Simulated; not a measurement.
**CHSi (doublet): one geometry, many settings**

What do other methods and options give for CHSi (doublet) at this geometry, and how long do they take?

Program: an electronic-structure code, Gaussian basis. Level of theory: the settings change from run to run. These are calculated values, not measurements.

18 further runs of the same task are left out: 6 that didn't finish, 12 set aside as unsound or not needed.

## Step 1: The geometry

The geometry is a PBE0/def2-TZVP stationary point (not a proven minimum) of the parent state, kept for this charge and spin.

3 atoms, charge 0, spin multiplicity 2.

Atoms are counted from 1 here; the program's logs count them from 0.

Bond lengths: Si1–C2 1.893 Å, C2–H3 1.096 Å. Angles: Si1–C2–H3 133.1°.

## Step 2: CASCI(7,7)/6-31G

in.yaml

```yaml
crystal:
  periodic: [false, false, false]
  atoms:
    - {symbol: Si, position_ang: [0.000000, 0.032553, 0.617233]}
    - {symbol: C, position_ang: [0.000000, -0.127023, -1.268554]}
    - {symbol: H, position_ang: [0.000000, 0.606549, -2.082531]}
basis:
  gaussian: {orbitals: 6-31G}
magnetization: {spin_polarized: false, initial_magnetization: 1}
hamiltonian: {pseudopotentials: {relativity: none}}
correlation: {active_space: {window: {electrons: 7, orbitals: 7}, fixed_orbitals: true, states: [{multiplicity: 2, weights: [0.5, 1]}]}}
scf: {lower_state_search: off}
output: {forces: true}
```

Launch:

```bash
$ dft run in.yaml --threads 1 --pin off --events-out ev --progress --plain --max-ram 2393MiB
```

Standard output:

```text
Functional definition: HF
  name "HF"
  cite "Fock, Z. Phys. 61, 126 (1930) doi:10.1007/BF01340294"
  parent pbe
  exchange = exact_x
  correlation = 0
these checks for a lower state are left out or cut short: starts, cluster_reference, orbital_swaps, neighbouring_geometries, increment
508 factors; integrals over basis functions are off by at most 9.6e-8 eV
mean field evaluation 1: about -8900.6490 eV, gradient 1.8e1 eV
mean field evaluation 2: about -8900.6505 eV, gradient 1.8e1 eV
mean field evaluation 4: about -8902.3075 eV, gradient 2.2e0 eV
mean field evaluation 8: about -8902.6273 eV, gradient 3.8e-1 eV
mean field -8902.63428293 eV, -327.1657754754 hartree, gradient 2.5e-6 eV, S^2 0.750000; 0 other end points of the search recorded, 0 dependent functions left out
reference -8902.63428293 eV, -327.1657754754 hartree; 11, 10 occupied and 13, 14 virtual orbitals, 508 factors
state -8904.20111544 eV, -327.2233555082 hartree
state -8903.96770756 eV, -327.2147779266 hartree
the calculation of the forces begins
mean field evaluation 16: about -8902.6325 eV, gradient 3.0e-2 eV
Total energy: -8904.04551019 eV, -327.2176371205 hartree
Atom 0 at     0.000000     0.032553     0.617233 Å, force     0.000000    -0.563267    -1.836087 eV/Å
Atom 1 at     0.000000    -0.127023    -1.268554 Å, force    -0.000000     1.619782     1.712346 eV/Å
Atom 2 at     0.000000     0.606549    -2.082531 Å, force     0.000000    -1.056515     0.123741 eV/Å
Dipole moment:     0.000000     0.245073    -0.033352 e Å
Checks for a lower state left out: starts, cluster_reference, orbital_swaps, neighbouring_geometries, increment
```

Wall time 0.39 s (1 thread of Intel Xeon 6975P-C, shared host).

From the report: 625 determinants; active occupations (of the averaged states) 1.99, 1.95, 1.52, 1.24, 0.17, 0.11, 0.01.

## Step 3: CASCI(7,7)/6-31G

in.yaml

```yaml
crystal:
  periodic: [false, false, false]
  atoms:
    - {symbol: Si, position_ang: [0.000000, 0.032553, 0.617233]}
    - {symbol: C, position_ang: [0.000000, -0.127023, -1.268554]}
    - {symbol: H, position_ang: [0.000000, 0.606549, -2.082531]}
basis:
  gaussian: {orbitals: 6-31G, fitting: {mean_field: def2-universal-jkfit}}
magnetization: {spin_polarized: false, initial_magnetization: 1}
correlation: {active_space: {window: {electrons: 7, orbitals: 7}, fixed_orbitals: true}}
```

Launched as before.

Standard output:

```text
Functional definition: HF
  name "HF"
  cite "Fock, Z. Phys. 61, 126 (1930) doi:10.1007/BF01340294"
  parent pbe
  exchange = exact_x
  correlation = 0
221 factors; integrals over basis functions are off by at most 4.6e-2 eV
mean field evaluation 1: about -8900.6495 eV, gradient 1.8e1 eV
mean field evaluation 2: about -8899.7673 eV, gradient 2.5e1 eV
mean field evaluation 4: about -8902.4584 eV, gradient 1.9e0 eV
mean field evaluation 8: about -8902.6337 eV, gradient 1.1e-1 eV
mean field evaluation 16: about -8902.3626 eV, gradient 1.5e0 eV
mean field evaluation 32: about -8900.3450 eV, gradient 4.5e0 eV
mean field evaluation 64: about -8902.4757 eV, gradient 5.7e-5 eV
mean field -8902.63400558 eV, -327.1657652829 hartree, gradient 1.3e-6 eV, S^2 0.750000; 7 other end points of the search recorded, 0 dependent functions left out
reference -8902.63400558 eV, -327.1657652829 hartree; 11, 10 occupied and 13, 14 virtual orbitals, 221 factors
state -8904.20097758 eV, -327.2233504418 hartree
Total energy: -8904.20097758 eV, -327.2233504418 hartree
```

Run time: 0.42 s. Hardware: 1 thread of Intel Xeon 6975P-C, shared host.

From the report: 625 determinants; active occupations 1.99, 1.94, 1.83, 0.99, 0.17, 0.07, 0.01.

## Step 4: MP2 on UHF/6-31G

in.yaml

```yaml
crystal:
  periodic: [false, false, false]
  atoms:
    - {symbol: Si, position_ang: [0.000000, 0.032553, 0.617233]}
    - {symbol: C, position_ang: [0.000000, -0.127023, -1.268554]}
    - {symbol: H, position_ang: [0.000000, 0.606549, -2.082531]}
basis:
  gaussian: {orbitals: 6-31G}
magnetization: {spin_polarized: true, initial_magnetization: 1}
correlation: {method: mp2, electrons: outside_noble_gas}
```

Launched as before.

Standard output:

```text
Functional definition: HF
  name "HF"
  cite "Fock, Z. Phys. 61, 126 (1930) doi:10.1007/BF01340294"
  parent pbe
  exchange = exact_x
  correlation = 0
299 factors; integrals over basis functions are off by at most 2.7e-4 eV
mean field evaluation 1: about -8900.6776 eV, gradient 1.4e1 eV
mean field evaluation 2: about -8900.6790 eV, gradient 1.4e1 eV
mean field evaluation 4: about -8902.4952 eV, gradient 2.4e0 eV
mean field evaluation 8: about -8902.6865 eV, gradient 1.0e0 eV
mean field evaluation 16: about -8903.5536 eV, gradient 1.9e-4 eV
mean field evaluation 32: about -8902.2081 eV, gradient 3.1e0 eV
mean field evaluation 64: about -8903.4553 eV, gradient 1.7e-1 eV
mean field evaluation 96: about -8903.5530 eV, gradient 7.0e-2 eV
mean field evaluation 128: about -8901.8054 eV, gradient 6.2e-2 eV
mean field evaluation 160: about -8902.6880 eV, gradient 4.7e-6 eV
mean field -8903.55356318 eV, -327.1995584014 hartree, gradient 1.7e-6 eV, S^2 1.539604; 19 other end points of the search recorded, 0 dependent functions left out
6 core orbitals not correlated: weight in the atoms' cores, before any rotation towards them, 1.000 or more for the frozen orbitals, at most 0.000 for the correlated occupied ones
reference -8903.55356318 eV, -327.1995584014 hartree; 5, 4 occupied and 13, 14 virtual orbitals, 299 factors
second order -2.28220226 eV of doubles, -0.00000000 eV of singles
Total energy: -8905.83576544 eV, -327.2834277876 hartree
```

Wall time 0.45 s (1 thread of Intel Xeon 6975P-C, shared host).

From the report: ⟨S²⟩ of the determinant 1.540 (pure doublet: 0.75). The determinant is far from a pure spin state, so its energy mixes those of several spin states (harmless only where they are near-degenerate, as at dissociation).

## Step 5: NEVPT2(5,4)/def2-SVP

in.yaml

```yaml
crystal:
  periodic: [false, false, false]
  atoms:
    - {symbol: Si, position_ang: [0.000000, 0.032553, 0.617233]}
    - {symbol: C, position_ang: [0.000000, -0.127023, -1.268554]}
    - {symbol: H, position_ang: [0.000000, 0.606549, -2.082531]}
basis:
  gaussian: {orbitals: def2-SVP}
magnetization: {spin_polarized: false, initial_magnetization: 1}
correlation: {method: sc_nevpt2, electrons: valence, active_space: {window: {electrons: 5, orbitals: 4}}}
```

The command is unchanged.

Standard output:

```text
Functional definition: HF
  name "HF"
  cite "Fock, Z. Phys. 61, 126 (1930) doi:10.1007/BF01340294"
  parent pbe
  exchange = exact_x
  correlation = 0
365 factors; integrals over basis functions are off by at most 1.0e-3 eV
mean field evaluation 1: about -8897.6274 eV, gradient 2.3e1 eV
mean field evaluation 2: about -8897.6276 eV, gradient 2.3e1 eV
mean field evaluation 4: about -8900.1344 eV, gradient 2.6e0 eV
mean field evaluation 8: about -8900.4935 eV, gradient 2.9e-1 eV
mean field evaluation 16: about -8894.3973 eV, gradient 2.4e1 eV
mean field evaluation 32: about -8897.2737 eV, gradient 1.3e-6 eV
mean field evaluation 64: about -8900.4957 eV, gradient 8.2e-2 eV
mean field evaluation 96: about -8900.2050 eV, gradient 3.5e0 eV
mean field -8900.49589949 eV, -327.0871913335 hartree, gradient 3.0e-6 eV, S^2 0.750000; 9 other end points of the search recorded, 0 dependent functions left out
reference -8900.49589949 eV, -327.0871913335 hartree; 11, 10 occupied and 26, 27 virtual orbitals, 365 factors
state -8901.62844454 eV, -327.1288115965 hartree
state -8901.62844454 eV, -327.1288115965 hartree; corrected -8905.83675421 eV, -327.2834641244 hartree
Total energy: -8905.83675421 eV, -327.2834641244 hartree
```

It took 1 s on 1 thread of Intel Xeon 6975P-C, shared host.

From the report: 12 determinants; active occupations 1.99, 1.79, 1.00, 0.21.

## Step 6: CCSDT(Q) on ROHF/6-31G

in.yaml: that of step 5 with these lines changed.

```diff
@@ -7,4 +7,4 @@
 basis:
-  gaussian: {orbitals: def2-SVP}
+  gaussian: {orbitals: 6-31G}
 magnetization: {spin_polarized: false, initial_magnetization: 1}
-correlation: {method: sc_nevpt2, electrons: valence, active_space: {window: {electrons: 5, orbitals: 4}}}
+correlation: {method: ccsdt_q, electrons: valence, diis_vectors: 12}
```

The command is unchanged.

Standard output:

```text
Functional definition: HF
  name "HF"
  cite "Fock, Z. Phys. 61, 126 (1930) doi:10.1007/BF01340294"
  parent pbe
  exchange = exact_x
  correlation = 0
508 factors; integrals over basis functions are off by at most 9.6e-8 eV
mean field evaluation 1: about -8900.6490 eV, gradient 1.8e1 eV
mean field evaluation 2: about -8900.6505 eV, gradient 1.8e1 eV
mean field evaluation 4: about -8902.3075 eV, gradient 2.2e0 eV
mean field evaluation 8: about -8902.6273 eV, gradient 3.8e-1 eV
mean field evaluation 16: about -8899.7760 eV, gradient 2.5e1 eV
mean field evaluation 32: about -8902.6343 eV, gradient 6.5e-3 eV
mean field evaluation 64: about -8902.4763 eV, gradient 2.1e0 eV
mean field evaluation 96: about -8900.6434 eV, gradient 4.9e0 eV
mean field evaluation 128: about -8890.3565 eV, gradient 2.6e1 eV
mean field evaluation 160: about -8893.7548 eV, gradient 2.6e1 eV
mean field evaluation 192: about -8899.4142 eV, gradient 5.4e-4 eV
mean field evaluation 224: about -8899.1187 eV, gradient 2.0e0 eV
mean field evaluation 256: about -8899.1363 eV, gradient 5.3e0 eV
mean field evaluation 288: about -8898.4382 eV, gradient 1.5e-3 eV
mean field evaluation 320: about -8900.3177 eV, gradient 1.4e-1 eV
mean field evaluation 352: about -8898.4382 eV, gradient 9.7e-2 eV
mean field evaluation 384: about -8902.4746 eV, gradient 3.2e-2 eV
mean field -8902.63428293 eV, -327.1657754754 hartree, gradient 2.5e-6 eV, S^2 0.750000; 9 other end points of the search recorded, 0 dependent functions left out
mean field evaluation 416: about -8902.9616 eV, gradient 1.7e0 eV
mean field evaluation 448: about -8902.4489 eV, gradient 1.6e-6 eV
mean field evaluation 480: about -8902.8431 eV, gradient 2.2e-1 eV
mean field evaluation 512: about -8903.5338 eV, gradient 5.8e-1 eV
mean field evaluation 544: about -8902.5203 eV, gradient 2.6e0 eV
determinant -8902.63428293 eV, -327.1657754754 hartree, with singles and doubles -8906.93433981 eV, -327.3237996512 hartree
determinant -8902.47612839 eV, -327.1599634033 hartree, with singles and doubles -8906.76576534 eV, -327.3176046534 hartree
determinant -8900.31751877 eV, -327.0806359628 hartree, with singles and doubles -8903.49579449 eV, -327.1974354414 hartree
determinant -8899.41419995 eV, -327.0474396087 hartree, with singles and doubles -8902.82402426 eV, -327.1727483406 hartree
determinant -8902.63428293 eV, -327.1657754754 hartree, with singles and doubles -8906.94962239 eV, -327.3243612757 hartree
determinant -8902.47612839 eV, -327.1599634033 hartree, with singles and doubles -8906.77186863 eV, -327.3178289452 hartree
mean field evaluation 576: about -8902.6343 eV, gradient 5.8e-4 eV
unrestricted determinant -8903.55360062 eV, -327.1995597776 hartree, S^2 1.5396
6 core orbitals not correlated: weight in the atoms' cores, before any rotation towards them, 1.000 or more for the frozen orbitals, at most 0.000 for the correlated occupied ones
reference -8902.63428293 eV, -327.1657754754 hartree; 5, 4 occupied and 13, 14 virtual orbitals, 508 factors
second order -3.50118966 eV of doubles, -0.03390967 eV of singles
cycle   1  -3.81590161 eV  change   -2.8e-1 eV  update   1.1e-1
cycle   2  -4.19827418 eV  change   -3.8e-1 eV  update   5.9e-2
cycle   3  -4.45073891 eV  change   -2.5e-1 eV  update   4.2e-2
cycle   4  -4.45362719 eV  change   -2.9e-3 eV  update   2.1e-2
cycle   5  -4.47838796 eV  change   -2.5e-2 eV  update   1.6e-2
cycle   6  -4.50102256 eV  change   -2.3e-2 eV  update   1.0e-2
cycle   7  -4.50465543 eV  change   -3.6e-3 eV  update   7.5e-3
cycle   8  -4.51646291 eV  change   -1.2e-2 eV  update   5.1e-3
cycle   9  -4.52316344 eV  change   -6.7e-3 eV  update   3.0e-3
cycle  10  -4.52441169 eV  change   -1.2e-3 eV  update   1.6e-3
cycle  11  -4.52487293 eV  change   -4.6e-4 eV  update   8.5e-4
cycle  12  -4.52549895 eV  change   -6.3e-4 eV  update   5.7e-4
cycle  13  -4.52525441 eV  change    2.4e-4 eV  update   3.8e-4
cycle  14  -4.52522905 eV  change    2.5e-5 eV  update   2.2e-4
cycle  15  -4.52538737 eV  change   -1.6e-4 eV  update   1.3e-4
cycle  16  -4.52533284 eV  change    5.5e-5 eV  update   8.1e-5
cycle  17  -4.52533046 eV  change    2.4e-6 eV  update   5.3e-5
cycle  18  -4.52528004 eV  change    5.0e-5 eV  update   3.3e-5
cycle  19  -4.52524882 eV  change    3.1e-5 eV  update   2.0e-5
cycle  20  -4.52525743 eV  change   -8.6e-6 eV  update   1.2e-5
cycle  21  -4.52525427 eV  change    3.2e-6 eV  update   6.9e-6
cycle  22  -4.52525312 eV  change    1.2e-6 eV  update   4.2e-6
cycle  23  -4.52525009 eV  change    3.0e-6 eV  update   2.7e-6
cycle  24  -4.52525047 eV  change   -3.8e-7 eV  update   1.5e-6
cycle  25  -4.52525225 eV  change   -1.8e-6 eV  update   9.2e-7
cycle  26  -4.52525259 eV  change   -3.4e-7 eV  update   4.9e-7
perturbative correction -0.02801175 eV, -0.0010294130 hartree
Total energy: -8907.18754727 eV, -327.3331048538 hartree
```

Run time: 3.4 s. Hardware: 1 thread of Intel Xeon 6975P-C, shared host.

From the report: correlation -4.5533 eV; T1 0.066; largest double amplitude 0.23.

(Continued in part 2 of 2.)
